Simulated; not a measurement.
# BeMgH₂ (singlet): the correlation ladder, 6-31G

How much of the correlation energy of BeMgH₂ (singlet) does each wave-function method recover here?

Method: 6-31G, core rule «outside noble gas», up to 6 orbitals frozen; program: unnamed code, Gaussian basis.

The runs, in order: UHF; CCSD(T) on RHF; CCSD(T) on UHF; BCCD(T) on RHF; CISD; CCSDT(Q) on RHF; CCSDT(Q) on UHF; CISDTQ; CCSDTQ on RHF; CCSDTQ on UHF; CASSCF and MRCISD+Q, 6 electrons in 10 orbitals; CASSCF and NEVPT2, 6 electrons in 10 orbitals; Full CI.

23 further runs of the same task are left out: 3 for a known fault of the program, 9 that didn't finish, 11 set aside as unsound or not needed. Runs told in other sessions of the task aren't counted.

## Step 1: The system

The geometry is a PBE0/def2-TZVP stationary point (not a proven minimum) of the parent state, kept for this charge and spin.

4 atoms, charge 0, spin multiplicity 1.

Atoms are counted from 1 here; the program's logs count them from 0.

Bond lengths: Be1–H3 1.420 Å, Mg2–H3 2.008 Å, Mg2–H4 1.710 Å. Angles: H3–Mg2–H4 132.1°, Be1–H3–Mg2 95.7°.

In the tables R marks a restricted determinant and U an unrestricted one; 'valence' is the active space of 6 electrons in 10 orbitals; energies count from the table's Hartree-Fock row.

## Step 2: UHF

Contents of in.yaml:

```yaml
crystal:
  periodic: [false, false, false]
  atoms:
    - {symbol: Be, position_ang: [0.000000, -0.064014, 1.914191]}
    - {symbol: Mg, position_ang: [0.000000, -0.036767, -0.656886]}
    - {symbol: H, position_ang: [0.000000, 1.049072, 1.031751]}
    - {symbol: H, position_ang: [0.000000, 0.409865, -2.307047]}
basis:
  gaussian: {orbitals: 6-31G}
magnetization: {spin_polarized: true, initial_magnetization: 0}
hamiltonian: {xc: hf}
output: {orbitals: {seedname: orbitals}}
```

On the command line:

```
$ dft run in.yaml --threads 1 --pin off --events-out ev --progress --plain --max-ram 2393MiB
```

What it wrote:

```text
Functional definition: HF
  name "HF"
  cite "Fock, Z. Phys. 61, 126 (1930) doi:10.1007/BF01340294"
  parent pbe
  exchange = exact_x
  correlation = 0
321 factors; integrals over basis functions are off by at most 2.2e-4 eV
mean field evaluation 1: about -5856.2883 eV, gradient 5.9e0 eV
mean field evaluation 2: about -5856.3096 eV, gradient 5.9e0 eV
mean field evaluation 4: about -5857.1525 eV, gradient 8.5e-1 eV
mean field evaluation 8: about -5857.2094 eV, gradient 4.3e-3 eV
mean field evaluation 16: about -5857.9026 eV, gradient 8.8e-1 eV
mean field evaluation 32: about -5857.3603 eV, gradient 2.0e0 eV
mean field evaluation 64: about -5857.7420 eV, gradient 2.0e0 eV
mean field evaluation 96: about -5857.2094 eV, gradient 3.3e-4 eV
mean field -5857.92237791 eV, -215.2746767458 hartree, gradient 1.5e-5 eV, S^2 0.854164; 3 other end points of the search recorded, 0 dependent functions left out
reference -5857.92237791 eV, -215.2746767458 hartree; 9, 9 occupied and 17, 17 virtual orbitals, 321 factors
Total energy: -5857.92237791 eV, -215.2746767458 hartree
```

Run time: 0.24 s. Hardware: 1 thread of Arm Neoverse V2, shared host.

From the report: ⟨S²⟩ of the determinant 0.854 (pure singlet: 0.00). The determinant of HF (⟨S²⟩ 0.85) is far from a pure spin state, so its energy mixes those of several spin states; that is harmless only where they are near-degenerate.

The unrestricted solution breaks the spin symmetry, so the restricted determinant is unstable here.

## Step 3: CCSD(T) on RHF

Edit in.yaml of step 2 so:

```diff
@@ -9,4 +9,3 @@
   gaussian: {orbitals: 6-31G}
-magnetization: {spin_polarized: true, initial_magnetization: 0}
-hamiltonian: {xc: hf}
-output: {orbitals: {seedname: orbitals}}
+magnetization: {spin_polarized: false}
+correlation: {method: ccsd_t, electrons: outside_noble_gas}
```

The command is unchanged.

What it wrote (excerpt; [...] marks lines left out):

```text
Functional definition: HF
  name "HF"
  cite "Fock, Z. Phys. 61, 126 (1930) doi:10.1007/BF01340294"
  parent pbe
[...]
321 factors; integrals over basis functions are off by at most 2.2e-4 eV
[...]
mean field -5857.20943694 eV, -215.2484766482 hartree, gradient 8.3e-7 eV, S^2 0.000000; 1 other end points of the search recorded, 0 dependent functions left out; unrestricted orbitals would lower it
determinant -5857.20943694 eV, -215.2484766482 hartree, with singles and doubles -5859.38865829 eV, -215.3285615559 hartree
determinant -5854.16490959 eV, -215.1365923319 hartree, with singles and doubles -5856.61546497 eV, -215.2266485811 hartree
6 core orbitals not correlated: weight in the atoms' cores, before any rotation towards them, 1.000 or more for the frozen orbitals, at most 0.000 for the correlated occupied ones
reference -5857.20943694 eV, -215.2484766482 hartree; 3, 3 occupied and 17, 17 virtual orbitals, 321 factors
second order -1.38928808 eV of doubles, -0.00000000 eV of singles
cycle   1  -2.17943372 eV  change   -2.1e-4 eV  update   3.3e-3
[...]
cycle  10  -2.18032739 eV  change    4.0e-6 eV  update   4.6e-6
perturbative correction -0.05617240 eV, -0.0020642976 hartree
Total energy: -5859.44593673 eV, -215.3306664996 hartree
```

Wall time 0.3 s (1 thread of Arm Neoverse V2, shared host).

From the report: correlation -2.2365 eV; T1 0.038; largest double amplitude 0.27.

## Step 4: CCSD(T) on UHF

Edit in.yaml of step 3 so:

```diff
@@ -9,3 +9,3 @@
   gaussian: {orbitals: 6-31G}
-magnetization: {spin_polarized: false}
+magnetization: {spin_polarized: true, initial_magnetization: 0}
 correlation: {method: ccsd_t, electrons: outside_noble_gas}
```

The command is unchanged.

What it wrote (excerpt; [...] marks lines left out):

```text
Functional definition: HF
  name "HF"
  cite "Fock, Z. Phys. 61, 126 (1930) doi:10.1007/BF01340294"
  parent pbe
[...]
321 factors; integrals over basis functions are off by at most 2.2e-4 eV
[...]
mean field -5857.92237791 eV, -215.2746767458 hartree, gradient 1.6e-6 eV, S^2 0.854164; 12 other end points of the search recorded, 0 dependent functions left out
determinant -5857.92237791 eV, -215.2746767458 hartree, with singles and doubles -5859.41198381 eV, -215.3294187528 hartree
determinant -5857.01305368 eV, -215.2412596966 hartree, with singles and doubles -5859.06693996 eV, -215.3167386254 hartree
determinant -5856.18414523 eV, -215.2107978731 hartree, with singles and doubles -5858.18056140 eV, -215.2841648140 hartree
determinant -5854.58950746 eV, -215.1521960157 hartree, with singles and doubles -5856.64094855 eV, -215.2275850853 hartree
determinant -5857.92237791 eV, -215.2746767458 hartree, with singles and doubles -5859.41788903 eV, -215.3296357657 hartree
determinant -5857.01305368 eV, -215.2412596966 hartree, with singles and doubles -5859.12831673 eV, -215.3189941800 hartree
determinant -5857.20943694 eV, -215.2484766482 hartree, with singles and doubles -5859.38868573 eV, -215.3285625641 hartree
determinant -5857.20943694 eV, -215.2484766482 hartree, with singles and doubles -5859.38976860 eV, -215.3286023591 hartree
6 core orbitals not correlated: weight in the atoms' cores, before any rotation towards them, 1.000 or more for the frozen orbitals, at most 0.000 for the correlated occupied ones
reference -5857.92237791 eV, -215.2746767458 hartree; 3, 3 occupied and 17, 17 virtual orbitals, 321 factors
second order -0.96445243 eV of doubles, -0.00000000 eV of singles
cycle   1  -1.49551231 eV  change   -1.2e-6 eV  update   2.7e-6
perturbative correction -0.02869756 eV, -0.0010546158 hartree
Total energy: -5859.44658778 eV, -215.3306904253 hartree
```

Wall time 1.1 s (1 thread of Arm Neoverse V2, shared host).

From the report: ⟨S²⟩ of the determinant 0.854 (pure singlet: 0.00); correlation -1.5242 eV; T1 0.050; largest double amplitude 0.06. The determinant of CCSD(T) (⟨S²⟩ 0.85) is far from a pure spin state, so its energy mixes those of several spin states; high orders of coupled cluster remove much of that, low ones don't.

## Step 5: BCCD(T) on RHF

Edit in.yaml of step 4 so:

```diff
@@ -9,3 +9,3 @@
   gaussian: {orbitals: 6-31G}
-magnetization: {spin_polarized: true, initial_magnetization: 0}
-correlation: {method: ccsd_t, electrons: outside_noble_gas}
+magnetization: {spin_polarized: false}
+correlation: {method: bccd_t, electrons: outside_noble_gas}
```

Launched as before.

What it wrote (excerpt; [...] marks lines left out):

```text
Functional definition: HF
  name "HF"
  cite "Fock, Z. Phys. 61, 126 (1930) doi:10.1007/BF01340294"
  parent pbe
[...]
321 factors; integrals over basis functions are off by at most 2.2e-4 eV
[...]
mean field -5857.20943694 eV, -215.2484766482 hartree, gradient 8.3e-7 eV, S^2 0.000000; 1 other end points of the search recorded, 0 dependent functions left out; unrestricted orbitals would lower it
determinant -5857.20943694 eV, -215.2484766482 hartree, with singles and doubles -5859.38865829 eV, -215.3285615559 hartree
determinant -5854.16490959 eV, -215.1365923319 hartree, with singles and doubles -5856.61546497 eV, -215.2266485811 hartree
6 core orbitals not correlated: weight in the atoms' cores, before any rotation towards them, 1.000 or more for the frozen orbitals, at most 0.000 for the correlated occupied ones
reference -5857.20943694 eV, -215.2484766482 hartree; 3, 3 occupied and 17, 17 virtual orbitals, 321 factors
second order -1.38928808 eV of doubles, -0.00000000 eV of singles
cycle   1  -2.18324427 eV  change   -4.0e-3 eV  update   9.5e-3
[...]
cycle  10  -2.17890563 eV  change    3.9e-6 eV  update   7.4e-6
perturbative correction -0.05805598 eV, -0.0021335177 hartree
Total energy: -5859.44639854 eV, -215.3306834709 hartree
```

Run time: 0.33 s. Hardware: 1 thread of Arm Neoverse V2, shared host.

From the report: correlation -2.2370 eV; largest double amplitude 0.27.

## Step 6: CISD

Edit in.yaml of step 5 so:

```diff
@@ -9,3 +9,2 @@
   gaussian: {orbitals: 6-31G}
-magnetization: {spin_polarized: false}
-correlation: {method: bccd_t, electrons: outside_noble_gas}
+correlation: {active_space: {ras: {orbitals: [3, 0, 17], electrons: 6, max_holes: 2, max_particles: 2}, fixed_orbitals: true}}
```

Same command.

What it wrote:

```text
Functional definition: HF
  name "HF"
  cite "Fock, Z. Phys. 61, 126 (1930) doi:10.1007/BF01340294"
  parent pbe
  exchange = exact_x
  correlation = 0
321 factors; integrals over basis functions are off by at most 2.2e-4 eV
mean field evaluation 1: about -5856.2883 eV, gradient 8.3e0 eV
mean field evaluation 2: about -5856.3096 eV, gradient 8.3e0 eV
mean field evaluation 4: about -5857.1525 eV, gradient 1.2e0 eV
mean field evaluation 8: about -5857.2094 eV, gradient 3.3e-3 eV
mean field -5857.20943694 eV, -215.2484766482 hartree, gradient 8.3e-7 eV, S^2 0.000000; 0 other end points of the search recorded, 0 dependent functions left out
reference -5857.20943694 eV, -215.2484766482 hartree; 9, 9 occupied and 17, 17 virtual orbitals, 321 factors
state -5859.24729592 eV, -215.3233665844 hartree
Total energy: -5859.24729592 eV, -215.3233665844 hartree
```

Run time: 0.33 s. Hardware: 1 thread of Arm Neoverse V2, shared host.

From the report: 2,248 determinants.

## Step 7: CCSDT(Q) on RHF

Edit in.yaml of step 6 so:

```diff
@@ -9,2 +9,3 @@
   gaussian: {orbitals: 6-31G}
-correlation: {active_space: {ras: {orbitals: [3, 0, 17], electrons: 6, max_holes: 2, max_particles: 2}, fixed_orbitals: true}}
+magnetization: {spin_polarized: false}
+correlation: {method: ccsdt_q, electrons: outside_noble_gas}
```

Launched as before.

What it wrote (excerpt; [...] marks lines left out):

```text
Functional definition: HF
  name "HF"
  cite "Fock, Z. Phys. 61, 126 (1930) doi:10.1007/BF01340294"
  parent pbe
[...]
559 factors; integrals over basis functions are off by at most 1.9e-7 eV
[...]
mean field -5857.20956697 eV, -215.2484814270 hartree, gradient 8.3e-7 eV, S^2 0.000000; 1 other end points of the search recorded, 0 dependent functions left out; unrestricted orbitals would lower it
determinant -5857.20956697 eV, -215.2484814270 hartree, with singles and doubles -5859.38880479 eV, -215.3285669396 hartree
determinant -5854.16503325 eV, -215.1365968764 hartree, with singles and doubles -5856.61569434 eV, -215.2266570104 hartree
6 core orbitals not correlated: weight in the atoms' cores, before any rotation towards them, 1.000 or more for the frozen orbitals, at most 0.000 for the correlated occupied ones
reference -5857.20956697 eV, -215.2484814270 hartree; 3, 3 occupied and 17, 17 virtual orbitals, 559 factors
second order -1.38931277 eV of doubles, -0.00000000 eV of singles
cycle   1  -1.81157487 eV  change   -4.2e-1 eV  update   9.4e-2
[...]
cycle  21  -2.26272469 eV  change    7.4e-7 eV  update   3.2e-7
perturbative correction -0.00438237 eV, -0.0001610493 hartree
Total energy: -5859.47667404 eV, -215.3317960750 hartree
```

Run time: 0.63 s. Hardware: 1 thread of Arm Neoverse V2, shared host.

From the report: correlation -2.2671 eV; T1 0.042; largest double amplitude 0.30.

## Step 8: CCSDT(Q) on UHF

Edit in.yaml of step 7 so:

```diff
@@ -9,3 +9,3 @@
   gaussian: {orbitals: 6-31G}
-magnetization: {spin_polarized: false}
+magnetization: {spin_polarized: true, initial_magnetization: 0}
 correlation: {method: ccsdt_q, electrons: outside_noble_gas}
```

Same command.

What it wrote (excerpt; [...] marks lines left out):

```text
Functional definition: HF
  name "HF"
  cite "Fock, Z. Phys. 61, 126 (1930) doi:10.1007/BF01340294"
  parent pbe
[...]
559 factors; integrals over basis functions are off by at most 1.9e-7 eV
[...]
mean field -5857.92251223 eV, -215.2746816821 hartree, gradient 1.6e-6 eV, S^2 0.854165; 12 other end points of the search recorded, 0 dependent functions left out
determinant -5857.92251223 eV, -215.2746816821 hartree, with singles and doubles -5859.41212900 eV, -215.3294240887 hartree
determinant -5857.01318727 eV, -215.2412646059 hartree, with singles and doubles -5859.06708678 eV, -215.3167440210 hartree
determinant -5856.18427252 eV, -215.2108025507 hartree, with singles and doubles -5858.18070271 eV, -215.2841700070 hartree
determinant -5854.58963394 eV, -215.1522006638 hartree, with singles and doubles -5856.64108090 eV, -215.2275899493 hartree
determinant -5857.92251223 eV, -215.2746816821 hartree, with singles and doubles -5859.41803449 eV, -215.3296411112 hartree
determinant -5857.01318727 eV, -215.2412646059 hartree, with singles and doubles -5859.12846258 eV, -215.3189995401 hartree
determinant -5857.20956697 eV, -215.2484814270 hartree, with singles and doubles -5859.38883236 eV, -215.3285679527 hartree
determinant -5857.20956697 eV, -215.2484814270 hartree, with singles and doubles -5859.38991408 eV, -215.3286077055 hartree
6 core orbitals not correlated: weight in the atoms' cores, before any rotation towards them, 1.000 or more for the frozen orbitals, at most 0.000 for the correlated occupied ones
reference -5857.92251223 eV, -215.2746816821 hartree; 3, 3 occupied and 17, 17 virtual orbitals, 559 factors
second order -0.96446781 eV of doubles, -0.00000000 eV of singles
cycle   1  -1.25299333 eV  change   -2.9e-1 eV  update   6.2e-2
[...]
cycle  43  -1.55009275 eV  change    2.4e-7 eV  update   2.3e-7
perturbative correction -0.00398898 eV, -0.0001465922 hartree
Total energy: -5859.47659397 eV, -215.3317931324 hartree
```

Wall time 3 s (1 thread of Arm Neoverse V2, shared host).

From the report: ⟨S²⟩ of the determinant 0.854 (pure singlet: 0.00); correlation -1.5541 eV; T1 0.125; largest double amplitude 0.32. The determinant of CCSDT(Q) (⟨S²⟩ 0.85) is far from a pure spin state, so its energy mixes those of several spin states; high orders of coupled cluster remove much of that, low ones don't.

## Step 9: CISDTQ

Edit in.yaml of step 8 so:

```diff
@@ -9,3 +9,2 @@
   gaussian: {orbitals: 6-31G}
-magnetization: {spin_polarized: true, initial_magnetization: 0}
-correlation: {method: ccsdt_q, electrons: outside_noble_gas}
+correlation: {active_space: {ras: {orbitals: [3, 0, 17], electrons: 6, max_holes: 4, max_particles: 4}, fixed_orbitals: true}}
```

Launched as before.

What it wrote:

```text
Functional definition: HF
  name "HF"
  cite "Fock, Z. Phys. 61, 126 (1930) doi:10.1007/BF01340294"
  parent pbe
  exchange = exact_x
  correlation = 0
321 factors; integrals over basis functions are off by at most 2.2e-4 eV
mean field evaluation 1: about -5856.2883 eV, gradient 8.3e0 eV
mean field evaluation 2: about -5856.3096 eV, gradient 8.3e0 eV
mean field evaluation 4: about -5857.1525 eV, gradient 1.2e0 eV
mean field evaluation 8: about -5857.2094 eV, gradient 3.3e-3 eV
mean field -5857.20943694 eV, -215.2484766482 hartree, gradient 8.3e-7 eV, S^2 0.000000; 0 other end points of the search recorded, 0 dependent functions left out
reference -5857.20943694 eV, -215.2484766482 hartree; 9, 9 occupied and 17, 17 virtual orbitals, 321 factors
state -5859.47288356 eV, -215.3316567774 hartree
Total energy: -5859.47288356 eV, -215.3316567774 hartree
```

It took 0.81 s on 1 thread of Arm Neoverse V2, shared host.

From the report: 150,192 determinants.

## Step 10: CCSDTQ on RHF

Edit in.yaml of step 9 so:

```diff
@@ -9,2 +9,3 @@
   gaussian: {orbitals: 6-31G}
-correlation: {active_space: {ras: {orbitals: [3, 0, 17], electrons: 6, max_holes: 4, max_particles: 4}, fixed_orbitals: true}}
+magnetization: {spin_polarized: false}
+correlation: {method: ccsdtq, electrons: outside_noble_gas}
```

The command is unchanged.

What it wrote (excerpt; [...] marks lines left out):

```text
Functional definition: HF
  name "HF"
  cite "Fock, Z. Phys. 61, 126 (1930) doi:10.1007/BF01340294"
  parent pbe
[...]
559 factors; integrals over basis functions are off by at most 1.9e-7 eV
[...]
mean field -5857.20956697 eV, -215.2484814270 hartree, gradient 8.3e-7 eV, S^2 0.000000; 1 other end points of the search recorded, 0 dependent functions left out; unrestricted orbitals would lower it
determinant -5857.20956697 eV, -215.2484814270 hartree, with singles and doubles -5859.38880479 eV, -215.3285669396 hartree
determinant -5854.16503325 eV, -215.1365968764 hartree, with singles and doubles -5856.61569434 eV, -215.2266570104 hartree
6 core orbitals not correlated: weight in the atoms' cores, before any rotation towards them, 1.000 or more for the frozen orbitals, at most 0.000 for the correlated occupied ones
reference -5857.20956697 eV, -215.2484814270 hartree; 3, 3 occupied and 17, 17 virtual orbitals, 559 factors
second order -1.38931277 eV of doubles, -0.00000000 eV of singles
cycle   1  -1.81157482 eV  change   -4.2e-1 eV  update   9.4e-2
[...]
cycle  22  -2.26884754 eV  change   -9.4e-8 eV  update   2.8e-7
Total energy: -5859.47841451 eV, -215.3318600362 hartree
```

It took 3.3 s on 1 thread of Arm Neoverse V2, shared host.

From the report: correlation -2.2688 eV; T1 0.042; largest double amplitude 0.30.

## Step 11: CCSDTQ on UHF

Edit in.yaml of step 10 so:

```diff
@@ -9,3 +9,3 @@
   gaussian: {orbitals: 6-31G}
-magnetization: {spin_polarized: false}
+magnetization: {spin_polarized: true, initial_magnetization: 0}
 correlation: {method: ccsdtq, electrons: outside_noble_gas}
```

Launched as before.

What it wrote (excerpt; [...] marks lines left out):

```text
Functional definition: HF
  name "HF"
  cite "Fock, Z. Phys. 61, 126 (1930) doi:10.1007/BF01340294"
  parent pbe
[...]
559 factors; integrals over basis functions are off by at most 1.9e-7 eV
[...]
mean field -5857.92251223 eV, -215.2746816821 hartree, gradient 1.6e-6 eV, S^2 0.854165; 12 other end points of the search recorded, 0 dependent functions left out
determinant -5857.92251223 eV, -215.2746816821 hartree, with singles and doubles -5859.41212900 eV, -215.3294240887 hartree
determinant -5857.01318727 eV, -215.2412646059 hartree, with singles and doubles -5859.06708678 eV, -215.3167440210 hartree
determinant -5856.18427252 eV, -215.2108025507 hartree, with singles and doubles -5858.18070271 eV, -215.2841700070 hartree
determinant -5854.58963394 eV, -215.1522006638 hartree, with singles and doubles -5856.64108090 eV, -215.2275899493 hartree
determinant -5857.92251223 eV, -215.2746816821 hartree, with singles and doubles -5859.41803449 eV, -215.3296411112 hartree
determinant -5857.01318727 eV, -215.2412646059 hartree, with singles and doubles -5859.12846258 eV, -215.3189995401 hartree
determinant -5857.20956697 eV, -215.2484814270 hartree, with singles and doubles -5859.38883236 eV, -215.3285679527 hartree
determinant -5857.20956697 eV, -215.2484814270 hartree, with singles and doubles -5859.38991408 eV, -215.3286077055 hartree
6 core orbitals not correlated: weight in the atoms' cores, before any rotation towards them, 1.000 or more for the frozen orbitals, at most 0.000 for the correlated occupied ones
reference -5857.92251223 eV, -215.2746816821 hartree; 3, 3 occupied and 17, 17 virtual orbitals, 559 factors
second order -0.96446781 eV of doubles, -0.00000000 eV of singles
cycle   1  -1.25299333 eV  change   -2.9e-1 eV  update   6.2e-2
[...]
cycle  45  -1.55574381 eV  change   -2.3e-7 eV  update   7.4e-7
Total energy: -5859.47825604 eV, -215.3318542126 hartree
```

It took 22 s on 1 thread of Arm Neoverse V2, shared host.

From the report: ⟨S²⟩ of the determinant 0.854 (pure singlet: 0.00); correlation -1.5557 eV; T1 0.158; largest double amplitude 0.42. The determinant of CCSDTQ (⟨S²⟩ 0.85) is far from a pure spin state, so its energy mixes those of several spin states; high orders of coupled cluster remove much of that, low ones don't.

(Part 1 of 2 ends here.)
